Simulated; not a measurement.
# C₄H₄F₂: reading failed and doubtful runs

3 inputs were typed for C₄H₄F₂. Each is run as it stands; the log then has to tell whether the result can be used.

Program: an electronic-structure code, Gaussian basis. Level of theory: the settings change from run to run. These are calculated values, not measurements.

## Step 1: The geometry

The geometry comes from an earlier relaxation with PBE0-D4 in a triple-zeta def2 set; it is a stationary point, not always the lowest conformer.

10 atoms, charge 0, spin multiplicity 1.

Atoms are counted from 1 here; the program's logs count them from 0.

Bond lengths: C1–C2 1.331 Å, C1–H7 1.083 Å, C1–H8 1.082 Å, C2–C3 1.441 Å, C2–H9 1.084 Å, C3–F4 1.342 Å, C3–C5 1.331 Å, C5–F6 1.334 Å, C5–H10 1.082 Å. Angles: C2–C1–H7 121.5°, C2–C1–H8 120.9°, H7–C1–H8 117.7°, C1–C2–C3 123.8°, C1–C2–H9 121.1°, C3–C2–H9 115.1°, C2–C3–F4 116.5°, C2–C3–C5 126.7°, F4–C3–C5 116.8°, C3–C5–F6 120.9°, C3–C5–H10 124.5°, F6–C5–H10 114.7°.

## Step 2: Attempt 1

File in.yaml:

```yaml
crystal:
  periodic: [false, false, false]
  atoms:
    - {symbol: C, position_ang: [-0.480929, -1.678588, 0.612452]}
    - {symbol: C, position_ang: [-0.125554, -0.395895, 0.621199]}
    - {symbol: C, position_ang: [0.135993, 0.370894, -0.570713]}
    - {symbol: F, position_ang: [0.004837, -0.274561, -1.739680]}
    - {symbol: C, position_ang: [0.493759, 1.651768, -0.630216]}
    - {symbol: F, position_ang: [0.647865, 2.371562, 0.482357]}
    - {symbol: H, position_ang: [-0.595119, -2.227325, -0.314318]}
    - {symbol: H, position_ang: [-0.666122, -2.209548, 1.537187]}
    - {symbol: H, position_ang: [-0.012947, 0.147785, 1.552498]}
    - {symbol: H, position_ang: [0.681417, 2.192708, -1.547965]}
basis:
  gaussian: {orbitals: 6-31G}
magnetization: {spin_polarized: true, initial_magnetization: 0}
hamiltonian: {xc: {name: revPBE}, dispersion: d3bj}
outputs: {forces: true}
output: {forces: true}
```

On the command line:

```
> dft run in.yaml --threads 4 --pin off --events-out ev --progress --plain --max-ram 10444MiB
```

Output:

```text
Error: YAML parse error: error: line 18 column 1: unknown field `outputs`, expected one of crystal, accuracy, basis, kpoints, hamiltonian, magnetization, projection, total_charge, correlation, batch, efield, external_charges, scf, relax, neb, saddle, md, ramp, phonons, dielectric, real_time, elastic, magnetic_configurations, gw, evaluate, workflow, output, checkpoint, execution
  --> <input>:18:1
   |
16 | magnetization: {spin_polarized: true, initial_magnetization: 0}
17 | hamiltonian: {xc: {name: revPBE}, dispersion: d3bj}
18 | outputs: {forces: true}
   | ^ unknown field `outputs`, expected one of crystal, accuracy, basis, kpoints, hamiltonian, magnetization, projection, total_charge, correlation, batch, efield, external_charges, scf, relax, neb, saddle, md, ramp, phonons, dielectric, real_time, elastic, magnetic_configurations, gw, evaluate, workflow, output, checkpoint, execution
19 | output: {forces: true}
   |
```

It took 0.05 s on 4 threads of Intel Xeon 6975P-C, shared host.

**Diagnosis.** Refused before any calculation. The input holds a key that doesn't belong there. Fix: remove the key, or spell it as the input reference has it.

## Step 3: Attempt 2

File in.yaml:

```yaml
crystal:
  periodic: [false, false, false]
  atoms:
    - {symbol: C, position_ang: [-0.480929, -1.678588, 0.612452]}
    - {symbol: C, position_ang: [-0.125554, -0.395895, 0.621199]}
    - {symbol: C, position_ang: [0.135993, 0.370894, -0.570713]}
    - {symbol: F, position_ang: [0.004837, -0.274561, -1.739680]}
    - {symbol: C, position_ang: [0.493759, 1.651768, -0.630216]}
    - {symbol: F, position_ang: [0.647865, 2.371562, 0.482357]}
    - {symbol: H, position_ang: [-0.595119, -2.227325, -0.314318]}
    - {symbol: H, position_ang: [-0.666122, -2.209548, 1.537187]}
    - {symbol: H, position_ang: [-0.012947, 0.147785, 1.552498]}
    - {symbol: H, position_ang: [0.681417, 2.192708, -1.547965]}
basis:
  gaussian: {orbitals: pcseg-2}
total_charge: 4
hamiltonian: {xc: {name: r2SCAN0}, dispersion: d3bj}
output: {forces: true}
```

The command is unchanged.

Output, cut to the lines that bear on the results:

```text
Warning: the engine holds no damping parameters fitted to this dispersion correction and functional, so the run takes those fitted to r2scan0 beside the three-body term, which d3bj leaves out (hamiltonian.dispersion, under Limitations)
Functional definition: r2SCAN0
  name "r2SCAN0"
  cite "Bursch, Neugebauer, Ehlert & Grimme, J. Chem. Phys. 156, 134105 (2022) doi:10.1063/5.0086040"
  cite "Furness, Kaplan, Ning, Perdew & Sun, J. Phys. Chem. Lett. 11, 8208 (2020) doi:10.1021/acs.jpclett.0c02405"
  cite "Furness, Kaplan, Ning, Perdew & Sun, J. Phys. Chem. Lett. 11, 9248 (2020) doi:10.1021/acs.jpclett.0c03077"
  parent r2scan
[...]
1158 factors; their error is unknown
[...]
mean field -9560.65660295 eV, -351.3476497128 hartree, gradient 2.2e-6 eV, S^2 0.000000; 4 other end points of the search recorded, 0 dependent functions left out
[...]
reference -9560.65660969 eV, -351.3476499605 hartree; 21, 21 occupied and 215, 215 virtual orbitals, 1158 factors
Total energy: -9560.71378192 eV, -351.3497510011 hartree
Atom 0 at    -0.480929    -1.678588     0.612452 Å, force    -3.193429   -11.543811    -0.198016 eV/Å
Atom 1 at    -0.125554    -0.395895     0.621199 Å, force     2.220953     8.448948     2.964924 eV/Å
Atom 2 at     0.135993     0.370894    -0.570713 Å, force    -2.100471    -8.660179    -7.415743 eV/Å
Atom 3 at     0.004837    -0.274561    -1.739680 Å, force     0.624317     2.973593     4.902785 eV/Å
Atom 4 at     0.493759     1.651768    -0.630216 Å, force     3.407013    12.805180     3.562485 eV/Å
Atom 5 at     0.647865     2.371562     0.482357 Å, force    -0.806838    -3.544822    -4.311447 eV/Å
Atom 6 at    -0.595119    -2.227325    -0.314318 Å, force    -0.255678    -1.034333    -0.721759 eV/Å
Atom 7 at    -0.666122    -2.209548     1.537187 Å, force    -0.282105    -0.835677     1.189911 eV/Å
Atom 8 at    -0.012947     0.147785     1.552498 Å, force     0.113263     0.606178     1.381165 eV/Å
Atom 9 at     0.681417     2.192708    -1.547965 Å, force     0.272974     0.784923    -1.354305 eV/Å
Dipole moment:    -0.407873    -1.352402     0.798517 e Å
```

Run time: 8.5 s. Hardware: 4 threads of Intel Xeon 6975P-C, shared host; peak memory 0.79 GiB.

Diagnosis: It ended without an error, which proves nothing about the input. The charge is far from anything that the molecule holds. It asks for charge +4; the species has 0. Its energy belongs to another ion. To mend it, type the charge that the molecule really has.

## Step 4: Attempt 3

File in.yaml:

```yaml
crystal:
  periodic: [false, false, false]
  atoms:
    - {symbol: C, position_ang: [-0.480929, -1.678588, 0.612452]}
    - {symbol: C, position_ang: [-0.125554, -0.395895, 0.621199]}
    - {symbol: C, position_ang: [0.135993, 0.370894, -0.570713]}
    - {symbol: F, position_ang: [0.004837, -0.274561, -1.739680]}
    - {symbol: C, position_ang: [0.493759, 1.651768, -0.630216]}
    - {symbol: F, position_ang: [0.647865, 2.371562, 0.482357]}
    - {symbol: H, position_ang: [-0.595119, -2.227325, -0.314318]}
    - {symbol: H, position_ang: [-0.666122, -2.209548, 1.537187]}
    - {symbol: H, position_ang: [-0.012947, 0.147785, 1.552498]}
    - {symbol: H, position_ang: [0.681417, 2.192708, -1.547965]}
basis:
  gaussian: {orbitals: STO-3G}
hamiltonian: {xc: {name: wB97X-D}}
output: {forces: true}
```

Same command.

Output:

```text
Error: YAML parse error: error: line 16 column 19: hamiltonian.xc: no functional is named "wB97X-D"; the names, which are not case-sensitive, are SVWN5, SPW92, PBE, PBE0, PBEsol, revPBE, revPBE0, RPBE, rPW86-PBE, HSE06, wPBEh, LC-wPBE, HISS, HF, BLYP, B3LYP, B3LYP5, BHLYP, CAM-B3LYP, r2SCAN, r2SCANh, r2SCAN0, r2SCAN50, B97, wB97, wB97X, wB97X-V, B97M-V, wB97M-V, B2PLYP, B2GP-PLYP, PBE0-DH, PBE-QIDH
  --> <input>:16:19
   |
14 | basis:
15 |   gaussian: {orbitals: STO-3G}
16 | hamiltonian: {xc: {name: wB97X-D}}
   |                   ^ hamiltonian.xc: no functional is named "wB97X-D"; the names, which are not case-sensitive, are SVWN5, SPW92, PBE, PBE0, PBEsol, revPBE, revPBE0, RPBE, rPW86-PBE, HSE06, wPBEh, LC-wPBE, HISS, HF, BLYP, B3LYP, B3LYP5, BHLYP, CAM-B3LYP, r2SCAN, r2SCANh, r2SCAN0, r2SCAN50, B97, wB97, wB97X, wB97X-V, B97M-V, wB97M-V, B2PLYP, B2GP-PLYP, PBE0-DH, PBE-QIDH
17 | output: {forces: true}
   |
```

Wall time 0.05 s (4 threads of Intel Xeon 6975P-C, shared host).

What is wrong: The program refused the input. The method's name isn't one that the program takes here. To mend it, name a functional that the program knows.

## Step 5: Summary

```tsv
attempt	level	ended	cause	time
1	revPBE/6-31G	refused	the input holds a key that doesn't belong there	0.05 s
2	r2SCAN0/pcseg-2	converged	the charge is far from anything that the molecule holds	8.5 s
3	wB97X-D/STO-3G	refused	the method's name isn't one that the program takes here	0.05 s
```

**Reading.** 2 refused, 1 converged. A refusal costs next to no computing time. The dangerous case is the input that converges on a wrong geometry, charge, spin, basis or grid: often only a look at the input shows it.
